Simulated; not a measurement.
**AlC (doublet): correlated methods under varied settings at distance Al1–C2 = 2.200 Å**

What do other methods and options give for AlC (doublet) at this geometry, and how long do they take?

Method: the settings change from run to run; program: unnamed code, Gaussian basis.

29 further runs of the same task are left out: 6 for a known fault of the program, 22 that didn't finish, 1 set aside as unsound or not needed.

**1. The geometry**

The geometry derives from a PBE0/def2-TZVP stationary point (not a proven minimum). One bond is set to the value named and the two fragments are kept rigid.

2 atoms, charge 0, spin multiplicity 2.

Atoms are counted from 1 here; the program's logs count them from 0.

Bond lengths: Al1–C2 2.200 Å.

**2. NEVPT4(SD)(5,4)/cc-pVDZ**

in.yaml reads:

```yaml
crystal:
  periodic: [false, false, false]
  atoms:
    - {symbol: Al, position_ang: [0.000000, 0.000000, 0.000000]}
    - {symbol: C, position_ang: [0.000000, 0.000000, 2.200000]}
basis:
  gaussian: {orbitals: cc-pVDZ, fitting: {mean_field: def2-universal-jkfit}}
magnetization: {spin_polarized: false, initial_magnetization: 1}
correlation: {method: fic_nevpt4_sd, electrons: valence, active_space: {window: {electrons: 5, orbitals: 4}, states: [{multiplicity: 2, weights: [1, 1, 0.5, 1]}], root: 3}}
```

Command:

```
$ dft run in.yaml --threads 1 --pin off --events-out ev --progress --plain --max-ram 2393MiB
```

Standard output:

```text
Functional definition: HF
  name "HF"
  cite "Fock, Z. Phys. 61, 126 (1930) doi:10.1007/BF01340294"
  parent pbe
  exchange = exact_x
  correlation = 0
203 factors; integrals over basis functions are off by at most 5.1e-2 eV
mean field evaluation 1: about -7604.8834 eV, gradient 1.4e1 eV
mean field evaluation 2: about -7604.1460 eV, gradient 1.8e1 eV
mean field evaluation 4: about -7606.2750 eV, gradient 2.2e0 eV
mean field evaluation 8: about -7606.3277 eV, gradient 9.3e-7 eV
mean field evaluation 16: about -7607.5567 eV, gradient 3.3e-2 eV
mean field evaluation 32: about -7606.9377 eV, gradient 1.3e-2 eV
mean field evaluation 64: about -7607.5006 eV, gradient 1.1e0 eV
mean field evaluation 96: about -7607.5560 eV, gradient 3.4e-1 eV
mean field -7607.55668827 eV, -279.5725517068 hartree, gradient 1.0e-6 eV, S^2 0.750000; 16 other end points of the search recorded, 0 dependent functions left out
reference -7607.55668827 eV, -279.5725517068 hartree; 10, 9 occupied and 22, 23 virtual orbitals, 203 factors
state -7607.92280426 eV, -279.5860062212 hartree
state -7607.92280426 eV, -279.5860062212 hartree
state -7607.44791540 eV, -279.5685543775 hartree
state -7607.44791540 eV, -279.5685543775 hartree
state -7607.92280426 eV, -279.5860062212 hartree; corrected -7611.79309560 eV, -279.7282368046 hartree
state -7607.92280426 eV, -279.5860062212 hartree; corrected -7611.79309560 eV, -279.7282368046 hartree
state -7607.44791540 eV, -279.5685543775 hartree; corrected -7611.61945139 eV, -279.7218554978 hartree
state -7607.44791540 eV, -279.5685543775 hartree; corrected -7611.61945139 eV, -279.7218554978 hartree
an earlier search ended where averaged states of different weights were degenerate, so these states were given the mean of their weights and the orbitals were optimised with it
Total energy: -7611.61945139 eV, -279.7218554978 hartree
```

It took 1.3 s on 1 thread of Arm Neoverse V1, shared host.

From the report: 6 determinants; active occupations (of the averaged states) 1.99, 1.53, 0.74, 0.74.

**3. NEVPT2(3,6)/6-31G***

in.yaml reads:

```yaml
crystal:
  periodic: [false, false, false]
  atoms:
    - {symbol: Al, position_ang: [0.000000, 0.000000, 0.000000]}
    - {symbol: C, position_ang: [0.000000, 0.000000, 2.200000]}
basis:
  gaussian: {orbitals: "6-31G*"}
magnetization: {spin_polarized: false, initial_magnetization: 1}
correlation: {method: sc_nevpt2, electrons: outside_noble_gas, active_space: {window: {electrons: 3, orbitals: 6}}}
scf: {lower_state_search: full}
output: {forces: true}
```

Same command.

Standard output:

```text
Functional definition: HF
  name "HF"
  cite "Fock, Z. Phys. 61, 126 (1930) doi:10.1007/BF01340294"
  parent pbe
  exchange = exact_x
  correlation = 0
309 factors; integrals over basis functions are off by at most 8.3e-4 eV
mean field evaluation 1: about -7604.4147 eV, gradient 1.3e1 eV
mean field evaluation 2: about -7604.4238 eV, gradient 1.3e1 eV
mean field evaluation 4: about -7605.4416 eV, gradient 3.1e0 eV
mean field evaluation 8: about -7605.6302 eV, gradient 4.0e-1 eV
mean field evaluation 16: about -7605.6344 eV, gradient 1.2e-6 eV
mean field evaluation 32: about -7606.9836 eV, gradient 1.8e-4 eV
mean field evaluation 64: about -7605.2363 eV, gradient 5.7e0 eV
mean field evaluation 96: about -7606.3536 eV, gradient 5.6e-1 eV
mean field evaluation 128: about -7606.9792 eV, gradient 3.5e-1 eV
mean field evaluation 160: about -7606.2924 eV, gradient 7.1e-3 eV
mean field evaluation 192: about -7604.0285 eV, gradient 1.5e1 eV
mean field evaluation 224: about -7606.9662 eV, gradient 5.7e-1 eV
mean field evaluation 256: about -7606.9836 eV, gradient 2.5e-4 eV
mean field evaluation 288: about -7606.9836 eV, gradient 8.4e-4 eV
mean field -7606.98359245 eV, -279.5514908240 hartree, gradient 2.2e-6 eV, S^2 0.750000; 21 other end points of the search recorded, 0 dependent functions left out
reference -7606.98359245 eV, -279.5514908240 hartree; 10, 9 occupied and 24, 25 virtual orbitals, 309 factors
state -7608.18729027 eV, -279.5957259029 hartree
state -7608.18729027 eV, -279.5957259029 hartree; corrected -7610.14466767 eV, -279.6676581956 hartree
state -7607.94731844 eV, -279.5869071009 hartree
state -7607.94731844 eV, -279.5869071009 hartree; corrected -7610.37573225 eV, -279.6761496621 hartree
state -7607.94731844 eV, -279.5869071009 hartree; corrected -7610.37573225 eV, -279.6761496621 hartree
the calculation of the forces begins
WARN: the results are in doubt because another end's mean lies 0.240 eV lower, and its corrected mean 0.231 eV higher
Total energy: -7610.37573225 eV, -279.6761496621 hartree
Atom 0 at     0.000000     0.000000     0.000000 Å, force     0.000000     0.000000     0.884873 eV/Å
Atom 1 at     0.000000     0.000000     2.200000 Å, force    -0.000000    -0.000000    -0.884873 eV/Å
Dipole moment:     0.000000    -0.000000    -0.320633 e Å
In doubt: another end's mean lies 0.240 eV lower, and its corrected mean 0.231 eV higher
```

It took 3 s on 1 thread of Arm Neoverse V1, shared host.

From the report: 28 determinants; active occupations 1.87, 1.00, 0.06, 0.05, 0.01, 0.00. The program marks this result as in doubt; its last lines say why.

**4. CISD/cc-pVTZ**

in.yaml reads:

```yaml
crystal:
  periodic: [false, false, false]
  atoms:
    - {symbol: Al, position_ang: [0.000000, 0.000000, 0.000000]}
    - {symbol: C, position_ang: [0.000000, 0.000000, 2.200000]}
basis:
  gaussian: {orbitals: cc-pVTZ}
magnetization: {spin_polarized: false, initial_magnetization: 1}
correlation: {active_space: {ras: {orbitals: [3, 1, 54], electrons: 7, max_holes: 2, max_particles: 2}, fixed_orbitals: true}}
```

Same command.

Standard output:

```text
Functional definition: HF
  name "HF"
  cite "Fock, Z. Phys. 61, 126 (1930) doi:10.1007/BF01340294"
  parent pbe
  exchange = exact_x
  correlation = 0
393 factors; integrals over basis functions are off by at most 1.5e-3 eV
mean field evaluation 1: about -7604.9767 eV, gradient 1.6e1 eV
mean field evaluation 2: about -7605.0188 eV, gradient 1.6e1 eV
mean field evaluation 4: about -7606.4428 eV, gradient 3.3e0 eV
mean field evaluation 8: about -7606.7034 eV, gradient 9.3e-1 eV
mean field evaluation 16: about -7606.7196 eV, gradient 6.2e-5 eV
mean field evaluation 32: about -7607.9741 eV, gradient 5.2e-3 eV
mean field evaluation 64: about -7607.3532 eV, gradient 1.4e-5 eV
mean field evaluation 96: about -7606.7196 eV, gradient 2.5e-2 eV
mean field evaluation 128: about -7607.8713 eV, gradient 1.5e0 eV
mean field evaluation 160: about -7607.3364 eV, gradient 9.2e-1 eV
mean field evaluation 192: about -7607.3532 eV, gradient 6.6e-3 eV
mean field evaluation 224: about -7606.7196 eV, gradient 2.2e-5 eV
mean field -7607.97405275 eV, -279.5878895684 hartree, gradient 1.6e-6 eV, S^2 0.750000; 16 other end points of the search recorded, 0 dependent functions left out
reference -7607.97405275 eV, -279.5878895684 hartree; 10, 9 occupied and 54, 55 virtual orbitals, 393 factors
state -7612.56022301 eV, -279.7564282170 hartree
Total energy: -7612.56022301 eV, -279.7564282170 hartree
```

Run time: 3.8 s. Hardware: 1 thread of Arm Neoverse V1, shared host.

From the report: 19,586 determinants.

**5. NEVPT2(7,4)/cc-pVDZ**

in.yaml reads:

```yaml
crystal:
  periodic: [false, false, false]
  atoms:
    - {symbol: Al, position_ang: [0.000000, 0.000000, 0.000000]}
    - {symbol: C, position_ang: [0.000000, 0.000000, 2.200000]}
basis:
  gaussian: {orbitals: cc-pVDZ, point_charges: [{charge: 0.50, position_ang: [2.836, 0.212, 0.083]}]}
magnetization: {spin_polarized: false, initial_magnetization: 1}
correlation: {method: sc_nevpt2, electrons: outside_noble_gas, active_space: {window: {electrons: 7, orbitals: 4}}}
```

Same command.

Standard output:

```text
Functional definition: HF
  name "HF"
  cite "Fock, Z. Phys. 61, 126 (1930) doi:10.1007/BF01340294"
  parent pbe
  exchange = exact_x
  correlation = 0
315 factors; integrals over basis functions are off by at most 5.7e-4 eV
mean field evaluation 1: about -7605.6014 eV, gradient 1.0e1 eV
mean field evaluation 2: about -7605.6028 eV, gradient 1.0e1 eV
mean field evaluation 4: about -7606.4693 eV, gradient 3.3e0 eV
mean field evaluation 8: about -7606.6880 eV, gradient 1.0e0 eV
mean field evaluation 16: about -7607.4461 eV, gradient 1.9e-3 eV
mean field evaluation 32: about -7607.5158 eV, gradient 4.4e-2 eV
mean field evaluation 64: about -7607.4520 eV, gradient 1.5e-1 eV
mean field evaluation 96: about -7607.4467 eV, gradient 2.5e-1 eV
mean field evaluation 128: about -7606.4240 eV, gradient 3.5e-5 eV
mean field -7607.51590437 eV, -279.5710529260 hartree, gradient 1.8e-6 eV, S^2 0.750000; 15 other end points of the search recorded, 0 dependent functions left out
reference -7607.51590437 eV, -279.5710529260 hartree; 10, 9 occupied and 22, 23 virtual orbitals, 315 factors
state -7607.51590437 eV, -279.5710529260 hartree
state -7607.51590437 eV, -279.5710529260 hartree; corrected -7610.14588970 eV, -279.6677031042 hartree
Total energy: -7610.14588970 eV, -279.6677031042 hartree
```

Wall time 1.2 s (1 thread of Arm Neoverse V1, shared host).

From the report: 4 determinants; active occupations 2.00, 2.00, 2.00, 1.00.

**6. CCSD on ROHF/def2-SVPD**

in.yaml reads:

```yaml
crystal:
  periodic: [false, false, false]
  atoms:
    - {symbol: Al, position_ang: [0.000000, 0.000000, 0.000000]}
    - {symbol: C, position_ang: [0.000000, 0.000000, 2.200000]}
basis:
  gaussian: {orbitals: def2-SVPD}
magnetization: {spin_polarized: false, initial_magnetization: 1}
correlation: {method: ccsd, electrons: valence}
output: {forces: true}
```

Launched as before.

Standard output:

```text
Functional definition: HF
  name "HF"
  cite "Fock, Z. Phys. 61, 126 (1930) doi:10.1007/BF01340294"
  parent pbe
  exchange = exact_x
  correlation = 0
414 factors; integrals over basis functions are off by at most 4.0e-4 eV
mean field evaluation 1: about -7601.4665 eV, gradient 1.5e1 eV
mean field evaluation 2: about -7601.4768 eV, gradient 1.5e1 eV
mean field evaluation 4: about -7602.8278 eV, gradient 3.1e0 eV
mean field evaluation 8: about -7603.0745 eV, gradient 9.3e-1 eV
mean field evaluation 16: about -7603.0902 eV, gradient 1.4e-6 eV
mean field evaluation 32: about -7604.4177 eV, gradient 4.8e-5 eV
mean field evaluation 64: about -7603.0902 eV, gradient 4.3e-5 eV
mean field evaluation 96: about -7598.5166 eV, gradient 1.6e1 eV
mean field evaluation 128: about -7604.4176 eV, gradient 8.1e-2 eV
mean field evaluation 160: about -7604.4176 eV, gradient 5.9e-2 eV
mean field evaluation 192: about -7602.8977 eV, gradient 8.4e0 eV
mean field evaluation 224: about -7599.6336 eV, gradient 1.8e1 eV
mean field evaluation 256: about -7599.3542 eV, gradient 2.6e-3 eV
mean field evaluation 288: about -7599.8819 eV, gradient 6.6e-3 eV
mean field evaluation 320: about -7603.7495 eV, gradient 5.9e-2 eV
mean field evaluation 352: about -7600.1593 eV, gradient 8.3e0 eV
mean field evaluation 384: about -7600.5756 eV, gradient 7.3e-4 eV
mean field evaluation 416: about -7600.5756 eV, gradient 8.6e-3 eV
mean field evaluation 448: about -7604.4094 eV, gradient 6.0e-1 eV
mean field evaluation 480: about -7603.7496 eV, gradient 3.1e-3 eV
mean field evaluation 512: about -7603.0902 eV, gradient 1.2e-3 eV
mean field evaluation 544: about -7599.7309 eV, gradient 3.6e0 eV
mean field evaluation 576: about -7599.8816 eV, gradient 2.1e-1 eV
mean field evaluation 608: about -7604.4177 eV, gradient 2.0e-4 eV
mean field evaluation 640: about -7603.0617 eV, gradient 8.7e-1 eV
mean field evaluation 672: about -7599.3337 eV, gradient 9.9e0 eV
mean field evaluation 704: about -7600.5756 eV, gradient 1.7e-3 eV
mean field evaluation 736: about -7603.0902 eV, gradient 2.5e-4 eV
mean field evaluation 768: about -7598.8566 eV, gradient 1.5e1 eV
mean field evaluation 800: about -7604.3645 eV, gradient 1.5e0 eV
mean field evaluation 832: about -7599.8819 eV, gradient 1.0e-2 eV
mean field evaluation 864: about -7600.5756 eV, gradient 2.9e-3 eV
mean field -7604.41768676 eV, -279.4571955290 hartree, gradient 1.1e-6 eV, S^2 0.750000; 13 other end points of the search recorded, 0 dependent functions left out
mean field evaluation 896: about -7601.4632 eV, gradient 1.2e1 eV
mean field evaluation 928: about -7603.0922 eV, gradient 1.1e0 eV
mean field evaluation 960: about -7603.1876 eV, gradient 5.1e-6 eV
mean field evaluation 992: about -7605.4792 eV, gradient 4.4e-2 eV
mean field evaluation 1024: about -7605.4792 eV, gradient 9.9e-2 eV
mean field evaluation 1056: about -7605.2835 eV, gradient 3.0e-6 eV
mean field evaluation 1088: about -7600.9509 eV, gradient 1.1e1 eV
mean field evaluation 1120: about -7603.9918 eV, gradient 1.0e0 eV
determinant -7604.41768676 eV, -279.4571955290 hartree, with singles and doubles -7608.74993160 eV, -279.6164025905 hartree
determinant -7603.74957594 eV, -279.4326429093 hartree, with singles and doubles -7608.42616488 eV, -279.6045043829 hartree
determinant -7603.09017642 eV, -279.4084104238 hartree, with singles and doubles -7608.25739074 eV, -279.5983020475 hartree
determinant -7604.41768676 eV, -279.4571955290 hartree, with singles and doubles -7608.73399842 eV, -279.6158170569 hartree
determinant -7603.74957594 eV, -279.4326429093 hartree, with singles and doubles -7608.41200931 eV, -279.6039841754 hartree
determinant -7603.09017642 eV, -279.4084104238 hartree, with singles and doubles -7608.28474329 eV, -279.5993072352 hartree
unrestricted determinant -7605.48030307 eV, -279.4962459581 hartree, S^2 1.8899
6 core orbitals not correlated: weight in the atoms' cores, before any rotation towards them, 1.000 or more for the frozen orbitals, at most 0.000 for the correlated occupied ones
reference -7604.41768676 eV, -279.4571955290 hartree; 4, 3 occupied and 34, 35 virtual orbitals, 414 factors
second order -3.21788897 eV of doubles, -0.06013975 eV of singles
cycle   1  -4.31631105 eV  change    6.1e-7 eV  update   4.3e-6
cycle   2  -4.31631072 eV  change    3.3e-7 eV  update   3.4e-6
cycle   3  -4.31631052 eV  change    2.1e-7 eV  update   2.0e-6
cycle   4  -4.31631067 eV  change   -1.6e-7 eV  update   9.3e-7
cycle   5  -4.31631075 eV  change   -7.6e-8 eV  update   4.0e-7
cycle   6  -4.31631072 eV  change    2.7e-8 eV  update   2.3e-7
the calculation of the forces begins
Total energy: -7608.73399748 eV, -279.6158170224 hartree
Atom 0 at     0.000000     0.000000     0.000000 Å, force    -0.000000    -0.000000     0.510869 eV/Å
Atom 1 at     0.000000     0.000000     2.200000 Å, force     0.000000    -0.000000    -0.510869 eV/Å
Dipole moment:     0.000000     0.000000    -0.340761 e Å
```

Wall time 7 s (1 thread of Arm Neoverse V1, shared host).

From the report: correlation -4.3163 eV; T1 0.025; largest double amplitude 0.10.

**7. HF/cc-pVDZ**

in.yaml reads:

```yaml
crystal:
  periodic: [false, false, false]
  atoms:
    - {symbol: Al, position_ang: [0.000000, 0.000000, 0.000000]}
    - {symbol: C, position_ang: [0.000000, 0.000000, 2.200000]}
basis:
  gaussian: {orbitals: cc-pVDZ, point_charges: [{charge: 1.00, position_ang: [3.995, 0.942, 0.225]}]}
magnetization: {spin_polarized: false, initial_magnetization: 1}
hamiltonian: {xc: hf}
scf: {lower_state_search: light}
output: {orbitals: {seedname: orbitals}}
```

Launched as before.

Standard output:

```text
Functional definition: HF
  name "HF"
  cite "Fock, Z. Phys. 61, 126 (1930) doi:10.1007/BF01340294"
  parent pbe
  exchange = exact_x
  correlation = 0
315 factors; integrals over basis functions are off by at most 5.7e-4 eV
mean field evaluation 1: about -7605.5770 eV, gradient 1.1e1 eV
mean field evaluation 2: about -7605.5785 eV, gradient 1.1e1 eV
mean field evaluation 4: about -7606.5226 eV, gradient 3.2e0 eV
mean field evaluation 8: about -7606.7738 eV, gradient 1.1e0 eV
mean field evaluation 16: about -7607.4851 eV, gradient 2.3e0 eV
mean field evaluation 32: about -7607.4584 eV, gradient 3.0e0 eV
mean field evaluation 64: about -7607.5066 eV, gradient 1.4e-1 eV
mean field evaluation 96: about -7607.0844 eV, gradient 2.5e-1 eV
mean field evaluation 128: about -7606.3062 eV, gradient 4.4e-1 eV
mean field evaluation 160: about -7601.6094 eV, gradient 1.6e1 eV
mean field evaluation 192: about -7604.5586 eV, gradient 1.2e1 eV
mean field evaluation 224: about -7607.5029 eV, gradient 4.8e-1 eV
mean field evaluation 256: about -7605.5789 eV, gradient 1.1e1 eV
mean field evaluation 288: about -7595.6398 eV, gradient 8.9e0 eV
mean field -7607.58031312 eV, -279.5734199041 hartree, gradient 6.7e-6 eV, S^2 0.750000; 4 other end points of the search recorded, 0 dependent functions left out
reference -7607.58031312 eV, -279.5734199041 hartree; 10, 9 occupied and 22, 23 virtual orbitals, 315 factors
Total energy: -7607.58031312 eV, -279.5734199041 hartree
```

Run time: 0.63 s. Hardware: 1 thread of Arm Neoverse V1, shared host.

[end of part 1 of 2]
